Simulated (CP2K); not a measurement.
**HBS (hydrogen boron sulfide): AM1**

Aim: the energy change on altering one bond length of HBS (hydrogen boron sulfide) at AM1, from 2 runs. 

The calculation is run with CP2K 2026.2.

10 further runs of the same task are left out: 8 that didn't finish, 2 set aside as unsound or not needed.

**Experimental background.**

NIST CCCBDB quotes, for the gas: dipole moment 1.3 D.

The results are compared with them further down.

## 1. The system as given

The species is HBS (3 atoms), meant as a singlet with charge 0. SMILES: `B=S`. The shape is that of a PBE0-D4/def2-TZVP optimisation.

Bond lengths: B1–S2 1.598 Å, B1–H3 1.175 Å. Angles: S2–B1–H3 180.0°.

## 2. The energy at AM1

Input file molecule.xyz:

```xyz
3

B     -0.038660    -0.014560     0.134750
S      0.399170     0.147640    -1.393290
H     -0.360510    -0.133080     1.258530
```

Input file molecule.inp:

```
&FORCE_EVAL
  METHOD QS
  &DFT
    # Quickstep
    &QS
      METHOD AM1
      EPS_DEFAULT 1.0E-10
      &SE
        &COULOMB
          CUTOFF [angstrom] 50
          RC_RANGE [angstrom] 0
        &END COULOMB
        &EXCHANGE
          CUTOFF [angstrom] 50
          RC_RANGE [angstrom] 0
        &END EXCHANGE
      &END SE
    &END QS
    # isolated system
    &POISSON
      PERIODIC NONE
      POISSON_SOLVER ANALYTIC
    &END POISSON
    # SCF settings
    &SCF
      SCF_GUESS ATOMIC
      EPS_SCF 1.0E-06
      MAX_SCF 30
      &OT
        MINIMIZER DIIS
        PRECONDITIONER FULL_ALL
      &END OT
      &OUTER_SCF
        EPS_SCF 1.0E-06
        MAX_SCF 8
      &END OUTER_SCF
    &END SCF
    &PRINT
      &MOMENTS
        PERIODIC F
        REFERENCE COM
        MAX_MOMENT 1
      &END MOMENTS
      &MO_CUBES
        NLUMO 3
        NHOMO -1
        WRITE_CUBE F
      &END MO_CUBES
      &HIRSHFELD OFF
      &END HIRSHFELD
    &END PRINT
  &END DFT
  # atoms, cell and kinds
  &SUBSYS
    &CELL
      ABC 12.8 12.3 14.7
      PERIODIC NONE
    &END CELL
    &TOPOLOGY
      COORD_FILE_NAME molecule.xyz
      COORD_FILE_FORMAT XYZ
      &CENTER_COORDINATES
      &END CENTER_COORDINATES
    &END TOPOLOGY
  &END SUBSYS
&END FORCE_EVAL
&GLOBAL
  PROJECT molecule
  RUN_TYPE ENERGY
  PRINT_LEVEL MEDIUM
&END GLOBAL
```

Launch:

```console
$ OMP_NUM_THREADS=1 cp2k.psmp -i molecule.inp -o molecule.out
```

What it wrote:

```text
CP2K| version string:                                       CP2K version 2026.2
[...]
 GLOBAL| Method name                                                        CP2K
[...]
 GLOBAL| Run type                                                         ENERGY
[...]
                             - Atoms:                                          3
[...]
                             - Spherical basis functions:                      9
[...]
 Number of electrons:                                                         10
[...]
     1 OT DIIS     0.15E+00    0.0     0.32687436        -9.1244976118 -9.12E+00
[...]
    19 OT DIIS     0.15E+00    0.0     0.00000072       -10.1794556268 -1.69E-11
  *** SCF run converged in    19 steps ***
  Core-core repulsion energy [eV]:                            187.78033068369416
  Core Hamiltonian energy [eV]:                              -431.00779293333846
  Two-electron integral energy [eV]:                          -67.53922452328680
  Electronic energy [eV]:                                    -464.77740519498190
  Total energy [eV]:                                         -276.99707451128774
  Atomic reference energy [eV]:                               277.86912615249298
  Heat of formation [kcal/mol]:                                20.10999017720960
[...]
 SE_DIPOLE| Moment [Debye]          0.69999370       0.25919821      -2.44308816
 SE_DIPOLE| Derivative [a.u.]       0.00000000       0.00000000       0.00000000
 *** WARNING in qs_scf_post_se.F:140 :: Printing of MO cube files not ***
 *** implemented for Semi-Empirical method.                           ***
 ENERGY| Total FORCE_EVAL ( QS ) energy [hartree]            -10.179455626787178
[...]
```

It took 0.38 s on 1 thread of Arm Neoverse V1, shared host.

## 3. The distorted shape, same level

Input file molecule.xyz:

```xyz
3

B      0.009618     0.003218    -0.033820
S      0.447448     0.165418    -1.561860
H     -0.360510    -0.133080     1.258530
```

Input file molecule.inp:

```
&global
  project_name molecule
  run_type ENERGY
  print_level MEDIUM
&end global

&force_eval
  method Quickstep
  &dft
    &qs
      method AM1
      eps_default 1.0E-10
      &se
        &coulomb
          cutoff [angstrom] 50
          rc_range [angstrom] 0
        &end coulomb
        &exchange
          cutoff [angstrom] 50
          rc_range [angstrom] 0
        &end exchange
      &end se
    &end qs
    # isolated system
    &poisson
      periodic NONE
      poisson_solver ANALYTIC
    &end poisson
    # self-consistent field
    &scf
      scf_guess ATOMIC
      eps_scf 1.0E-06
      max_scf 30
      &ot
        minimizer DIIS
        preconditioner FULL_ALL
      &end ot
      &outer_scf
        eps_scf 1.0E-06
        max_scf 8
      &end outer_scf
    &end scf
    &print
      &moments
        periodic F
        reference COM
        max_moment 1
      &end moments
      &mo_cubes
        nlumo 3
        nhomo -1
        write_cube F
      &end mo_cubes
      &hirshfeld OFF
      &end hirshfeld
    &end print
  &end dft
  # structure
  &subsys
    &cell
      abc 12.8 12.3 14.8
      periodic NONE
    &end cell
    &topology
      coord_file_name molecule.xyz
      coord_file_format XYZ
      &center_coordinates
      &end center_coordinates
    &end topology
  &end subsys
&end force_eval
```

Launch:

```console
$ OMP_NUM_THREADS=1 cp2k.psmp -i molecule.inp -o molecule.out
```

What it wrote:

```text
CP2K| version string:                                       CP2K version 2026.2
[...]
 GLOBAL| Method name                                                        CP2K
[...]
 GLOBAL| Run type                                                         ENERGY
[...]
                             - Atoms:                                          3
[...]
                             - Spherical basis functions:                      9
[...]
 Number of electrons:                                                         10
[...]
     1 OT DIIS     0.15E+00    0.0     0.31916254        -9.1612272184 -9.16E+00
[...]
    19 OT DIIS     0.15E+00    0.0     0.00000088       -10.1615901411 -1.59E-11
  *** SCF run converged in    19 steps ***
  Core-core repulsion energy [eV]:                            183.38817041292202
  Core Hamiltonian energy [eV]:                              -430.30736614154983
  Two-electron integral energy [eV]:                          -59.18346838682162
  Electronic energy [eV]:                                    -459.89910033496068
  Total energy [eV]:                                         -276.51092992203866
  Atomic reference energy [eV]:                               277.86912615249298
  Heat of formation [kcal/mol]:                                31.32075161903436
[...]
 SE_DIPOLE| Moment [Debye]          0.74554498       0.27597196      -2.60213887
 SE_DIPOLE| Derivative [a.u.]       0.00000000       0.00000000       0.00000000
 *** WARNING in qs_scf_post_se.F:140 :: Printing of MO cube files not ***
 *** implemented for Semi-Empirical method.                           ***
 ENERGY| Total FORCE_EVAL ( QS ) energy [hartree]            -10.161590141084142
[...]
```

Wall time 0.38 s (1 thread of Arm Neoverse V1, shared host).

## 4. Summary of results

Level: AM1.

| quantity | value |
| --- | --- |
| first shape: total energy | -10.17946 Eh |
| first shape: dipole moment | 2.55 D |
| first shape: heat of formation | 20.1 kcal/mol |
| distorted shape: total energy | -10.16159 Eh |
| distorted shape: dipole moment | 2.72 D |
| distorted shape: heat of formation | 31.3 kcal/mol |
| energy change with the B1–H3 bond stretched from 1.175 to 1.351 Å | 0.486 eV |

In words: With the B1–H3 bond stretched from 1.175 to 1.351 Å the energy rises by 0.49 eV (46.9 kJ/mol). The first shape isn't relaxed at this level, so the change isn't measured from a minimum. The measured dipole moment is 1.30 D (NIST CCCBDB); the computed value is 1.25 D (97 %) too high.
